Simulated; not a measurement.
# C₃H₅+: one molecule under many settings, part 2 of 2

Gaussian basis; the settings change from run to run. The steps go on from the part before.

## (7) PBE0/def2-mTZVPP

This run has atoms shaken by 0.03 Å, D3(BJ) dispersion, high accuracy, the search for lower states set to off.

Contents of in.yaml:

```yaml
crystal:
  periodic: [false, false, false]
  atoms:
    - {symbol: C, position_ang: [-0.446344, 0.943112, -0.674898]}
    - {symbol: C, position_ang: [0.302651, 0.244749, 0.331639]}
    - {symbol: C, position_ang: [0.238280, -1.056038, 0.417118]}
    - {symbol: H, position_ang: [-1.069327, 0.393589, -1.324971]}
    - {symbol: H, position_ang: [-0.415705, 2.029088, -0.726158]}
    - {symbol: H, position_ang: [0.888386, 0.863512, 1.032443]}
    - {symbol: H, position_ang: [-0.312749, -1.688182, -0.298692]}
    - {symbol: H, position_ang: [0.815525, -1.681738, 1.260349]}
basis:
  gaussian: {orbitals: def2-mTZVPP}
total_charge: 1
hamiltonian: {xc: {name: PBE0}, dispersion: d3bj}
accuracy: high
scf: {lower_state_search: off}
output: {forces: true}
```

Run with:

```bash
> dft run in.yaml --threads 2 --pin off --events-out ev --progress --plain --max-ram 32768MiB --backend cpu
```

Standard output, shortened:

```text
Functional definition: PBE0
  name "PBE0"
  cite "Adamo & Barone, J. Chem. Phys. 110, 6158 (1999) doi:10.1063/1.478522"
  cite "Perdew, Burke & Ernzerhof, Phys. Rev. Lett. 77, 3865 (1996) doi:10.1103/PhysRevLett.77.3865"
  parent pbe
[...]
1846 factors; integrals over basis functions are off by at most 3.5e-9 eV
[...]
mean field -3179.19709905 eV, -116.8333384527 hartree, gradient 4.6e-8 eV, S^2 0.000000; 0 other end points of the search recorded, 0 dependent functions left out
[...]
reference -3179.19710123 eV, -116.8333385331 hartree; 11, 11 occupied and 71, 71 virtual orbitals, 1846 factors
Total energy: -3179.29418533 eV, -116.8369063078 hartree
Atom 0 at    -0.446344     0.943112    -0.674898 Å, force     1.745035    -0.722572     2.497555 eV/Å
Atom 1 at     0.302651     0.244749     0.331639 Å, force    -0.521597     5.373143    -1.144456 eV/Å
Atom 2 at     0.238280    -1.056038     0.417118 Å, force     1.015106    -5.650760     1.711936 eV/Å
Atom 3 at    -1.069327     0.393589    -1.324971 Å, force    -0.740695    -0.534517    -0.976960 eV/Å
Atom 4 at    -0.415705     2.029088    -0.726158 Å, force    -0.024446    -0.015182    -0.121821 eV/Å
Atom 5 at     0.888386     0.863512     1.032443 Å, force    -0.228265    -0.438194    -0.323561 eV/Å
Atom 6 at    -0.312749    -1.688182    -0.298692 Å, force     0.116341     0.364319     0.292039 eV/Å
Atom 7 at     0.815525    -1.681738     1.260349 Å, force    -1.361480     1.623762    -1.934733 eV/Å
Dipole moment:    -0.102630     0.018284    -0.119964 e Å
Checks for a lower state left out: stability, starts, cluster_reference, orbital_swaps, neighbouring_geometries, increment
```

It took 3.8 s on 2 threads, shared host.

Largest force 5.991 eV/Å.

## (8) PBE-QIDH/cc-pVTZ-DK

Set apart from the defaults: atoms shaken by 0.08 Å.

Contents of in.yaml:

```yaml
crystal:
  periodic: [false, false, false]
  atoms:
    - {symbol: C, position_ang: [-0.405864, 0.934304, -0.635011]}
    - {symbol: C, position_ang: [0.259743, 0.228414, 0.203530]}
    - {symbol: C, position_ang: [0.453708, -1.063249, 0.361025]}
    - {symbol: H, position_ang: [-1.018616, 0.343734, -1.430774]}
    - {symbol: H, position_ang: [-0.258050, 1.878597, -0.687633]}
    - {symbol: H, position_ang: [0.971043, 0.912960, 0.962897]}
    - {symbol: H, position_ang: [-0.341244, -1.546150, -0.182291]}
    - {symbol: H, position_ang: [0.640510, -1.616474, 1.128169]}
basis:
  gaussian: {orbitals: cc-pVTZ-DK}
total_charge: 1
hamiltonian: {xc: {name: PBE-QIDH}}
output: {forces: true}
```

The command is unchanged.

Standard output, shortened:

```text
Functional definition: PBE-QIDH
  name "PBE-QIDH"
  cite "Brémond, Sancho-García, Pérez-Jiménez & Adamo, J. Chem. Phys. 141, 031101 (2014) doi:10.1063/1.4890314"
  cite "Perdew, Burke & Ernzerhof, Phys. Rev. Lett. 77, 3865 (1996) doi:10.1103/PhysRevLett.77.3865"
[...]
891 factors; integrals over basis functions are off by at most 1.1e-3 eV
[...]
mean field -3173.10883160 eV, -116.6095987507 hartree, gradient 3.3e-6 eV, S^2 0.000000; 0 other end points of the search recorded, 0 dependent functions left out; unrestricted orbitals would lower it
3 core orbitals not correlated: weight in the atoms' cores, before any rotation towards them, 1.000 or more for the frozen orbitals, at most 0.000 for the correlated occupied ones
reference -3173.10884063 eV, -116.6095990826 hartree; 8, 8 occupied and 149, 149 virtual orbitals, 891 factors
second order -14.05186403 eV of doubles, -0.00000000 eV of singles
[...]
Total energy: -3177.79279530 eV, -116.7817312421 hartree
Relativity: scalar
Atom 0 at    -0.405864     0.934304    -0.635011 Å, force    -4.316054    -6.056914    -5.649847 eV/Å
Atom 1 at     0.259743     0.228414     0.203530 Å, force     7.760444     3.588761     7.456148 eV/Å
Atom 2 at     0.453708    -1.063249     0.361025 Å, force    -6.019696     0.183320    -4.336991 eV/Å
Atom 3 at    -1.018616     0.343734    -1.430774 Å, force     0.816674     1.614946     1.377823 eV/Å
Atom 4 at    -0.258050     1.878597    -0.687633 Å, force     0.182676     6.423306    -0.352829 eV/Å
Atom 5 at     0.971043     0.912960     0.962897 Å, force    -2.064988    -1.768247    -2.021923 eV/Å
Atom 6 at    -0.341244    -1.546150    -0.182291 Å, force     0.431742    -1.143415    -1.182194 eV/Å
Atom 7 at     0.640510    -1.616474     1.128169 Å, force     3.209202    -2.841756     4.709811 eV/Å
Dipole moment:    -0.066776    -0.078169    -0.066488 e Å
```

It took 11 s on 2 threads, shared host; peak memory 0.53 GiB.

Largest force 11.345 eV/Å.

## (9) PBEsol/cc-pVDZ

Options: charge +2, multiplicity 2, restricted open-shell orbitals, finite nuclei, the search for lower states set to off.

Contents of in.yaml:

```yaml
crystal:
  periodic: [false, false, false]
  atoms:
    - {symbol: C, position_ang: [-0.425754, 0.914171, -0.631464]}
    - {symbol: C, position_ang: [0.302416, 0.284461, 0.350010]}
    - {symbol: C, position_ang: [0.241594, -1.087279, 0.418497]}
    - {symbol: H, position_ang: [-1.031348, 0.343677, -1.331709]}
    - {symbol: H, position_ang: [-0.421800, 1.995756, -0.741303]}
    - {symbol: H, position_ang: [0.906607, 0.852475, 1.048812]}
    - {symbol: H, position_ang: [-0.364598, -1.656032, -0.282638]}
    - {symbol: H, position_ang: [0.792893, -1.647218, 1.169795]}
basis:
  gaussian: {orbitals: cc-pVDZ, nuclear_model: gaussian}
total_charge: 2
magnetization: {spin_polarized: false, initial_magnetization: 1}
hamiltonian: {xc: {name: PBEsol}}
scf: {lower_state_search: off}
```

Launched as before.

Standard output, shortened:

```text
Functional definition: PBEsol
  name "PBEsol"
  cite "Perdew et al., Phys. Rev. Lett. 100, 136406 (2008) doi:10.1103/PhysRevLett.100.136406"
  cite "Perdew, Burke & Ernzerhof, Phys. Rev. Lett. 77, 3865 (1996) doi:10.1103/PhysRevLett.77.3865"
  parent pbesol
[...]
830 factors; their error is unknown
[...]
mean field -3145.17712883 eV, -115.5831276070 hartree, gradient 1.9e-6 eV, S^2 0.750000; 0 other end points of the search recorded, 0 dependent functions left out
reference -3145.17715424 eV, -115.5831285408 hartree; 11, 10 occupied and 56, 57 virtual orbitals, 830 factors
Total energy: -3145.17715424 eV, -115.5831285408 hartree
Checks for a lower state left out: stability, starts, cluster_reference, orbital_swaps, neighbouring_geometries, increment
```

Wall time 1.1 s (2 threads, shared host).

## (10) BLYP/cc-pVDZ

in.yaml, as its differences from that of step 9:

```diff
@@ -12,6 +12,5 @@
 basis:
-  gaussian: {orbitals: cc-pVDZ, nuclear_model: gaussian}
-total_charge: 2
-magnetization: {spin_polarized: false, initial_magnetization: 1}
-hamiltonian: {xc: {name: PBEsol}}
-scf: {lower_state_search: off}
+  gaussian: {orbitals: cc-pVDZ}
+total_charge: 1
+hamiltonian: {xc: {name: BLYP}}
+output: {forces: true}
```

The command is unchanged.

Standard output, shortened:

```text
Functional definition: BLYP
  name "BLYP"
  cite "Becke, Phys. Rev. A 38, 3098 (1988) doi:10.1103/PhysRevA.38.3098"
  cite "Lee, Yang & Parr, Phys. Rev. B 37, 785 (1988) doi:10.1103/PhysRevB.37.785"
[...]
830 factors; their error is unknown
[...]
mean field -3181.24849254 eV, -116.9087257730 hartree, gradient 6.6e-5 eV, S^2 0.000000; 0 other end points of the search recorded, 0 dependent functions left out
[...]
reference -3181.24877327 eV, -116.9087360898 hartree; 11, 11 occupied and 56, 56 virtual orbitals, 830 factors
Total energy: -3181.24877327 eV, -116.9087360898 hartree
Atom 0 at    -0.425754     0.914171    -0.631464 Å, force    -0.245557     0.363747    -0.346910 eV/Å
Atom 1 at     0.302416     0.284461     0.350010 Å, force     0.219002     0.205704     0.253330 eV/Å
Atom 2 at     0.241594    -1.087279     0.418497 Å, force     0.056401    -0.541737     0.128224 eV/Å
Atom 3 at    -1.031348     0.343677    -1.331709 Å, force    -0.318218    -0.273406    -0.370753 eV/Å
Atom 4 at    -0.421800     1.995756    -0.741303 Å, force    -0.002040     0.558489    -0.061660 eV/Å
Atom 5 at     0.906607     0.852475     1.048812 Å, force     0.313186     0.294591     0.362174 eV/Å
Atom 6 at    -0.364598    -1.656032    -0.282638 Å, force    -0.305259    -0.312653    -0.350379 eV/Å
Atom 7 at     0.792893    -1.647218     1.169795 Å, force     0.282486    -0.294736     0.385974 eV/Å
Dipole moment:    -0.057964    -0.054541    -0.067115 e Å
```

Wall time 1.4 s (2 threads, shared host).

Largest force 0.562 eV/Å.

## (11) All runs side by side

| level | charge | multiplicity | geometry | functions | energy (eV) | time |
| --- | --- | --- | --- | --- | --- | --- |
| revPBE/cc-pVTZ-DK | 1 | 1 | shaken | 160 | -3177.425 | 3.5 s |
| wB97X/aug-cc-pVDZ | 1 | 1 | relaxed | 114 | -3182.014 | 18 s |
| wB97/aug-pcseg-2 | 1 | 1 | shaken, point charge | 253 | -3181.522 | 27 s |
| r2SCAN50/cc-pVTZ | 1 | 1 | relaxed | 160 | -3181.104 | 3.5 s |
| wPBEh/def2-TZVPD | 1 | 3 | relaxed, point charge | 156 | -3174.280 | 6 s |
| PBE0/def2-mTZVPP | 1 | 1 | shaken | 82 | -3179.294 | 3.8 s |
| PBE-QIDH/cc-pVTZ-DK | 1 | 1 | shaken | 160 | -3177.793 | 11 s |
| PBEsol/cc-pVDZ | 2 | 2 | relaxed | 67 | -3145.177 | 1.1 s |
| BLYP/cc-pVDZ | 1 | 1 | relaxed | 67 | -3181.249 | 1.4 s |

## (12) Outcome

What follows sums up all 2 parts.

| quantity | value |
| --- | --- |
| runs | 9 |
| quickest | PBEsol/cc-pVDZ, 1.1 s |
| slowest | wB97/aug-pcseg-2, 27 s |
| spread of total energies, same state and geometry | 0.9 eV |

What this shows: wB97/aug-pcseg-2 took 24 times as long as PBEsol/cc-pVDZ. The jobs differ in tasks and options as well as level. The totals spread over 1 eV; they can't be compared across methods or bases. At the PBE0-D4/def2-TZVP geometry and in the same state, runs without warnings or point charges leave forces up to 0.56 eV/Å (BLYP/cc-pVDZ), against 24.9 eV/Å where the atoms were moved.
